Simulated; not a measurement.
# BH₄O (doublet): inputs that go wrong at distance B1–H4 along a hydrogen transfer = 1.842 Å

2 inputs are run for BH₄O (doublet) as typed; the log has to tell whether the result can be used and what must change.

The runs use an electronic-structure code, Gaussian basis; the settings change from run to run.

11 further runs of the same task are left out: 4 for a mislabelled method, 6 that didn't finish, 1 set aside as unsound or not needed.

### 1 What is computed

The geometry derives from fragments relaxed apart (PBE0/def2-TZVP) and kept rigid, so it is no stationary point. A hydrogen atom is moved between rigid fragments.

6 atoms, charge 0, spin multiplicity 2.

Atoms are counted from 1 here; the program's logs count them from 0.

Bond lengths: B1–H2 1.193 Å, B1–H3 1.193 Å, H4–O5 0.990 Å, O5–H6 0.973 Å. Angles: H2–B1–H3 120.0°, H4–O5–H6 105.0°.

Coordinates:

```xyz
6
charge 0, multiplicity 2
B    -1.59108    0.03072    0.00000
H    -2.18781    1.06429    0.00000
H    -2.18781   -1.00285    0.00000
H     0.25092    0.03072    0.00000
O     1.24092    0.03072    0.00000
H     1.49278   -0.90923    0.00000
```

### 2 Attempt 1

File in.yaml:

```yaml
crystal:
  periodic: [false, false, false]
  atoms:
    - {symbol: B, position_ang: [-1.591079, 0.030718, 0.000000]}
    - {symbol: H, position_ang: [-2.187813, 1.064290, 0.000000]}
    - {symbol: H, position_ang: [-2.187813, -1.002853, 0.000000]}
    - {symbol: H, position_ang: [0.250921, 0.030718, 0.000000]}
    - {symbol: O, position_ang: [1.240921, 0.030718, 0.000000]}
    - {symbol: H, position_ang: [1.492779, -0.909232, 0.000000]}
basis:
  gaussian: {orbitals: STO-3G}
magnetization: {spin_polarized: false, initial_magnetization: 1}
correlation: {method: fic_nevpt4_sd, electrons: outside_noble_gas, active_space: {window: {electrons: 1, orbitals: 2}, states: [{multiplicity: 2, weights: [1, 0.5, 0.5, 0.5]}], root: 3}}
accuracy: high
```

Started as:

```console
$ dft run in.yaml --threads 1 --pin off --events-out ev --progress --plain --max-ram 2393MiB
```

The log of the run:

```text
Functional definition: HF
  name "HF"
  cite "Fock, Z. Phys. 61, 126 (1930) doi:10.1007/BF01340294"
  parent pbe
  exchange = exact_x
  correlation = 0
219 factors; integrals over basis functions are off by at most 5.1e-8 eV
mean field evaluation 1: about -2728.6782 eV, gradient 2.1e1 eV
mean field evaluation 2: about -2728.7206 eV, gradient 2.2e1 eV
mean field evaluation 4: about -2731.0797 eV, gradient 1.4e0 eV
mean field evaluation 8: about -2731.0921 eV, gradient 2.0e-4 eV
mean field -2731.09209046 eV, -100.3657831237 hartree, gradient 2.6e-8 eV, S^2 0.750000; 0 other end points of the search recorded, 0 dependent functions left out
reference -2731.09209046 eV, -100.3657831237 hartree; 9, 8 occupied and 5, 6 virtual orbitals, 219 factors
Error: 4 states are sought, and the space of determinants holds 2 states of this symmetry and spin
```

Run time: 0.15 s. Hardware: 1 thread of Arm Neoverse N1, shared host.

Diagnosis: The run stopped with an error. It says: «4 states are sought, and the space of determinants holds 2 states of this symmetry and spin». Cure: ask for fewer states or enlarge the space.

### 3 Attempt 2

File in.yaml:

```yaml
crystal:
  periodic: [false, false, false]
  atoms:
    - {symbol: B, position_ang: [-1.591079, 0.030718, 0.000000]}
    - {symbol: H, position_ang: [-2.187813, 1.064290, 0.000000]}
    - {symbol: H, position_ang: [-2.187813, -1.002853, 0.000000]}
    - {symbol: H, position_ang: [0.250921, 0.030718, 0.000000]}
    - {symbol: O, position_ang: [1.240921, 0.030718, 0.000000]}
    - {symbol: H, position_ang: [1.492779, -0.909232, 0.000000]}
basis:
  gaussian: {orbitals: STO-3G, fitting: {mean_field: def2-universal-jkfit}}
magnetization: {spin_polarized: false, initial_magnetization: 1}
correlation: {method: sc_nevpt2, electrons: outside_noble_gas, active_space: {window: {electrons: 3, orbitals: 3}, places: [1, 2]}}
```

Launched as before.

The log of the run:

```text
Error: invalid value for `correlation.active_space`: name one of window, places and ras
```

Wall time 0.03 s (1 thread of Arm Neoverse N1, shared host).

**Diagnosis.** The run was refused. The active space is defined twice. Fix: keep one definition.

### 4 Summary

```csv
attempt,level,ended,cause,time
1,"NEVPT4(SD)(1,2)/STO-3G",stopped by an error,"4 states are sought, and the space of determinants holds 2 states of this symmetry and spin",0.15 s
2,"NEVPT2(3,3)/STO-3G",refused,the active space is defined twice,0.03 s
```

1 stopped by an error, 1 refused.
